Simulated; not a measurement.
# C3H4FN: single points with varied inputs

How do the results and run time of C3H4FN respond when the settings are drawn wide?

The runs use an electronic-structure code, Gaussian basis; the settings change from run to run.

## 1. The relaxed structure

The geometry comes from an earlier relaxation with PBE0-D4 in a triple-zeta def2 set; it is a stationary point, not always the lowest conformer.

9 atoms, charge 0, spin multiplicity 1.

Atoms are counted from 1 here; the program's logs count them from 0.

Bond lengths: C1–C2 1.328 Å, C1–H6 1.083 Å, C1–H7 1.083 Å, C2–C3 1.457 Å, C2–H8 1.083 Å, C3–N4 1.251 Å, C3–F5 1.351 Å, N4–H9 1.018 Å. Angles: C2–C1–H6 120.9°, C2–C1–H7 121.5°, H6–C1–H7 117.6°, C1–C2–C3 123.8°, C1–C2–H8 122.2°, C3–C2–H8 114.0°, C2–C3–N4 124.1°, C2–C3–F5 113.6°, N4–C3–F5 122.3°, C3–N4–H9 111.6°.

## 2. SVWN5/6-31++G**

This run has multiplicity 3, restricted open-shell orbitals.

The input, in.yaml:

```yaml
crystal:
  periodic: [false, false, false]
  atoms:
    - {symbol: C, position_ang: [-0.024521, 0.153177, -1.566070]}
    - {symbol: C, position_ang: [0.150071, -0.509522, -0.429004]}
    - {symbol: C, position_ang: [-0.019979, 0.085261, 0.889933]}
    - {symbol: N, position_ang: [0.143416, -0.534126, 1.965060]}
    - {symbol: F, position_ang: [-0.376043, 1.387941, 0.854833]}
    - {symbol: H, position_ang: [0.114720, -0.336239, -2.521989]}
    - {symbol: H, position_ang: [-0.310015, 1.197957, -1.573280]}
    - {symbol: H, position_ang: [0.435472, -1.554238, -0.408645]}
    - {symbol: H, position_ang: [-0.024522, 0.063390, 2.771964]}
basis:
  gaussian: {orbitals: "6-31++G**"}
magnetization: {spin_polarized: false, initial_magnetization: 2}
hamiltonian: {xc: {name: SVWN5}}
output: {forces: true}
```

On the command line:

```sh
> dft run in.yaml --threads 2 --pin off --events-out ev --progress --plain --max-ram 4352MiB
```

The log of the run, cut to the lines that bear on the results:

```text
Functional definition: SVWN5
  name "SVWN5"
  cite "Dirac, Proc. Camb. Phil. Soc. 26, 376 (1930) doi:10.1017/S0305004100016108"
  cite "Slater, Phys. Rev. 81, 385 (1951) doi:10.1103/PhysRev.81.385"
  cite "Vosko, Wilk & Nusair, Can. J. Phys. 58, 1200 (1980) doi:10.1139/p80-159"
[...]
1172 factors; their error is unknown
[...]
mean field -7320.06315395 eV, -269.0073591907 hartree, gradient 1.2e-5 eV, S^2 2.000000; 5 other end points of the search recorded, 0 dependent functions left out
[...]
reference -7320.06322039 eV, -269.0073616322 hartree; 20, 18 occupied and 99, 101 virtual orbitals, 1172 factors
Total energy: -7320.06322039 eV, -269.0073616322 hartree
Atom 0 at    -0.024521     0.153177    -1.566070 Å, force    -0.795712     3.029277    -5.641913 eV/Å
Atom 1 at     0.150071    -0.509522    -0.429004 Å, force     0.413845    -1.682598     8.062220 eV/Å
Atom 2 at    -0.019979     0.085261     0.889933 Å, force    -0.026327     0.232768    -6.696002 eV/Å
Atom 3 at     0.143416    -0.534126     1.965060 Å, force     0.627771    -2.375609     3.879683 eV/Å
Atom 4 at    -0.376043     1.387941     0.854833 Å, force    -0.188865     0.687666     0.160640 eV/Å
Atom 5 at     0.114720    -0.336239    -2.521989 Å, force     0.027008    -0.090481    -0.404852 eV/Å
Atom 6 at    -0.310015     1.197957    -1.573280 Å, force    -0.114142     0.418696    -0.044588 eV/Å
Atom 7 at     0.435472    -1.554238    -0.408645 Å, force     0.124919    -0.459186     0.128823 eV/Å
Atom 8 at    -0.024522     0.063390     2.771964 Å, force    -0.068497     0.239467     0.555988 eV/Å
Dipole moment:    -0.009793     0.039957    -0.198849 e Å
```

Run time: 4.1 s. Hardware: 2 threads of AMD EPYC 7R32, shared host.

Largest force 8.246 eV/Å, dipole 0.98 D.

## 3. wB97X-V/6-31G

This run has charge +1, multiplicity 2, restricted open-shell orbitals, coordinates scaled by 0.92, relativity set to scalar.

The input, in.yaml:

```yaml
crystal:
  periodic: [false, false, false]
  atoms:
    - {symbol: C, position_ang: [-0.022559, 0.140923, -1.440785]}
    - {symbol: C, position_ang: [0.138065, -0.468760, -0.394684]}
    - {symbol: C, position_ang: [-0.018381, 0.078440, 0.818738]}
    - {symbol: N, position_ang: [0.131943, -0.491396, 1.807855]}
    - {symbol: F, position_ang: [-0.345959, 1.276906, 0.786446]}
    - {symbol: H, position_ang: [0.105543, -0.309340, -2.320229]}
    - {symbol: H, position_ang: [-0.285213, 1.102120, -1.447418]}
    - {symbol: H, position_ang: [0.400635, -1.429899, -0.375953]}
    - {symbol: H, position_ang: [-0.022560, 0.058318, 2.550207]}
basis:
  gaussian: {orbitals: 6-31G}
total_charge: 1
magnetization: {spin_polarized: false, initial_magnetization: 1}
hamiltonian: {xc: {name: wB97X-V}, pseudopotentials: {relativity: scalar}}
output: {forces: true}
```

The command is unchanged.

The log of the run, cut to the lines that bear on the results:

```text
Functional definition: wB97X-V
  name "wB97X-V"
  cite "Mardirossian & Head-Gordon, Phys. Chem. Chem. Phys. 16, 9904 (2014) doi:10.1039/C3CP54374A"
  cite "Becke, J. Chem. Phys. 107, 8554 (1997) doi:10.1063/1.475007"
  cite "Vydrov & Van Voorhis, J. Chem. Phys. 133, 244103 (2010) doi:10.1063/1.3521275"
[...]
      + integral(e_c_pw_opposite_spin*poly(b97_u_opposite, cos0, cos1)) + vv10(b, c)
716 factors; integrals over basis functions are off by at most 2.5e-4 eV
242 factors; integrals over basis functions are off by at most 2.9e-6 eV
[...]
mean field -7367.74458935 eV, -270.7596196218 hartree, gradient 5.0e-7 eV, S^2 0.750000; 4 other end points of the search recorded, 0 dependent functions left out
[...]
reference -7367.74458843 eV, -270.7596195882 hartree; 19, 18 occupied and 34, 35 virtual orbitals, 716 factors
Total energy: -7367.74458843 eV, -270.7596195882 hartree
Relativity: scalar
Atom 0 at    -0.022559     0.140923    -1.440785 Å, force    -1.224324     4.658187    -8.521787 eV/Å
Atom 1 at     0.138065    -0.468760    -0.394684 Å, force     1.598690    -6.002516     7.331371 eV/Å
Atom 2 at    -0.018381     0.078440     0.818738 Å, force    -0.480827     1.941993    -9.015883 eV/Å
Atom 3 at     0.131943    -0.491396     1.807855 Å, force     2.650319    -9.880304     9.153544 eV/Å
Atom 4 at    -0.345959     1.276906     0.786446 Å, force    -2.388680     8.730706     0.130098 eV/Å
Atom 5 at     0.105543    -0.309340    -2.320229 Å, force     0.492344    -1.719434    -3.933042 eV/Å
Atom 6 at    -0.285213     1.102120    -1.447418 Å, force    -1.147549     4.206490    -0.336896 eV/Å
Atom 7 at     0.400635    -1.429899    -0.375953 Å, force     1.139862    -4.171092     0.032622 eV/Å
Atom 8 at    -0.022560     0.058318     2.550207 Å, force    -0.639835     2.235969     5.159972 eV/Å
Dipole moment:     0.034928    -0.116015    -0.555519 e Å
```

Run time: 24 s. Hardware: 2 threads of AMD EPYC 7R32, shared host; peak memory 0.27 GiB.

Largest force 13.727 eV/Å.

## 4. r2SCAN0/def2-mTZVP

The input, in.yaml:

```yaml
crystal:
  periodic: [false, false, false]
  atoms:
    - {symbol: C, position_ang: [-0.024521, 0.153177, -1.566070]}
    - {symbol: C, position_ang: [0.150071, -0.509522, -0.429004]}
    - {symbol: C, position_ang: [-0.019979, 0.085261, 0.889933]}
    - {symbol: N, position_ang: [0.143416, -0.534126, 1.965060]}
    - {symbol: F, position_ang: [-0.376043, 1.387941, 0.854833]}
    - {symbol: H, position_ang: [0.114720, -0.336239, -2.521989]}
    - {symbol: H, position_ang: [-0.310015, 1.197957, -1.573280]}
    - {symbol: H, position_ang: [0.435472, -1.554238, -0.408645]}
    - {symbol: H, position_ang: [-0.024522, 0.063390, 2.771964]}
basis:
  gaussian: {orbitals: def2-mTZVP}
hamiltonian: {xc: {name: r2SCAN0}}
output: {forces: true}
```

Same command.

The log of the run, cut to the lines that bear on the results:

```text
Functional definition: r2SCAN0
  name "r2SCAN0"
  cite "Bursch, Neugebauer, Ehlert & Grimme, J. Chem. Phys. 156, 134105 (2022) doi:10.1063/5.0086040"
  cite "Furness, Kaplan, Ning, Perdew & Sun, J. Phys. Chem. Lett. 11, 8208 (2020) doi:10.1021/acs.jpclett.0c02405"
  cite "Furness, Kaplan, Ning, Perdew & Sun, J. Phys. Chem. Lett. 11, 9248 (2020) doi:10.1021/acs.jpclett.0c03077"
  parent r2scan
[...]
972 factors; integrals over basis functions are off by at most 1.2e-3 eV
[...]
mean field -7379.73668313 eV, -271.2003209398 hartree, gradient 4.6e-5 eV, S^2 0.000000; 0 other end points of the search recorded, 0 dependent functions left out
[...]
reference -7379.73669088 eV, -271.2003212245 hartree; 19, 19 occupied and 88, 88 virtual orbitals, 972 factors
Total energy: -7379.73669088 eV, -271.2003212245 hartree
Atom 0 at    -0.024521     0.153177    -1.566070 Å, force     0.005948    -0.024143     0.098380 eV/Å
Atom 1 at     0.150071    -0.509522    -0.429004 Å, force    -0.006873     0.027383    -0.091643 eV/Å
Atom 2 at    -0.019979     0.085261     0.889933 Å, force     0.061777    -0.227414     0.083268 eV/Å
Atom 3 at     0.143416    -0.534126     1.965060 Å, force    -0.045905     0.169667    -0.124377 eV/Å
Atom 4 at    -0.376043     1.387941     0.854833 Å, force    -0.005096     0.018841    -0.005581 eV/Å
Atom 5 at     0.114720    -0.336239    -2.521989 Å, force    -0.020221     0.071146     0.128669 eV/Å
Atom 6 at    -0.310015     1.197957    -1.573280 Å, force     0.038218    -0.139425    -0.016571 eV/Å
Atom 7 at     0.435472    -1.554238    -0.408645 Å, force    -0.038312     0.140415     0.003228 eV/Å
Atom 8 at    -0.024522     0.063390     2.771964 Å, force     0.010465    -0.036471    -0.075374 eV/Å
Dipole moment:    -0.026605     0.102996    -0.275791 e Å
```

It took 3 s on 2 threads of AMD EPYC 7R32, shared host.

Largest force 0.250 eV/Å, dipole 1.42 D.

## 5. RPA/cc-pVTZ-DK

Options: charge -1, multiplicity 2, density fitting with cc-pVTZ-jkfit, a grid of angular degree 11.

Changes to in.yaml since step 4:

```diff
@@ -13,4 +13,6 @@
 basis:
-  gaussian: {orbitals: def2-mTZVP}
-hamiltonian: {xc: {name: r2SCAN0}}
-output: {forces: true}
+  gaussian: {orbitals: cc-pVTZ-DK, fitting: {mean_field: cc-pVTZ-jkfit}, final_grid: {core_spheres: 5, valence_spheres: 4, degree: 11}}
+total_charge: -1
+magnetization: {spin_polarized: true, initial_magnetization: 1}
+hamiltonian: {xc: {name: HF}}
+correlation: {method: rpa}
```

The command is unchanged.

The log of the run:

```text
Functional definition: HF
  name "HF"
  cite "Fock, Z. Phys. 61, 126 (1930) doi:10.1007/BF01340294"
  parent pbe
  exchange = exact_x
  correlation = 0
515 factors; integrals over basis functions are off by at most 8.3e-1 eV
mean field evaluation 1: about -7342.8637 eV, gradient 2.9e1 eV
mean field evaluation 2: about -7345.7820 eV, gradient 1.7e1 eV
mean field evaluation 4: about -7346.8955 eV, gradient 1.1e0 eV
mean field evaluation 8: about -7346.9304 eV, gradient 7.5e-3 eV
mean field -7346.93039976 eV, -269.9947122628 hartree, gradient 3.2e-6 eV, S^2 0.800500; 0 other end points of the search recorded, 0 dependent functions left out
5 core orbitals not correlated: weight in the atoms' cores, before any rotation towards them, 1.000 or more for the frozen orbitals, at most 0.000 for the correlated occupied ones
reference -7346.93039976 eV, -269.9947122628 hartree; 15, 14 occupied and 186, 187 virtual orbitals, 515 factors
Total energy: -7376.72784504 eV, -271.0897481795 hartree
Relativity: scalar
```

Wall time 2.9 s (2 threads of AMD EPYC 7R32, shared host); peak memory 0.31 GiB.

⟨S²⟩ 0.800.

## 6. RPA/cc-pVTZ-DK

Options: finite nuclei.

Changes to in.yaml since step 5:

```diff
@@ -13,6 +13,4 @@
 basis:
-  gaussian: {orbitals: cc-pVTZ-DK, fitting: {mean_field: cc-pVTZ-jkfit}, final_grid: {core_spheres: 5, valence_spheres: 4, degree: 11}}
-total_charge: -1
-magnetization: {spin_polarized: true, initial_magnetization: 1}
-hamiltonian: {xc: {name: HF}}
+  gaussian: {orbitals: cc-pVTZ-DK, nuclear_model: gaussian}
+hamiltonian: {xc: {name: PBE}}
 correlation: {method: rpa}
```

Launched as before.

The log of the run, cut to the lines that bear on the results:

```text
Functional definition: PBE
  name "PBE"
  cite "Perdew, Burke & Ernzerhof, Phys. Rev. Lett. 77, 3865 (1996) doi:10.1103/PhysRevLett.77.3865"
  parent pbe
[...]
1209 factors; integrals over basis functions are off by at most 8.3e-4 eV
[...]
mean field -7380.92118077 eV, -271.2438504251 hartree, gradient 3.2e-6 eV, S^2 0.000000; 0 other end points of the search recorded, 0 dependent functions left out
5 core orbitals not correlated: weight in the atoms' cores, before any rotation towards them, 1.000 or more for the frozen orbitals, at most 0.000 for the correlated occupied ones
reference -7346.95880154 eV, -269.9957560092 hartree; 14, 14 occupied and 187, 187 virtual orbitals, 1209 factors
Total energy: -7386.60788407 eV, -271.4528329170 hartree
Relativity: scalar
```

Run time: 4.6 s. Hardware: 2 threads of AMD EPYC 7R32, shared host; peak memory 0.4 GiB.

[end of part 1 of 2]
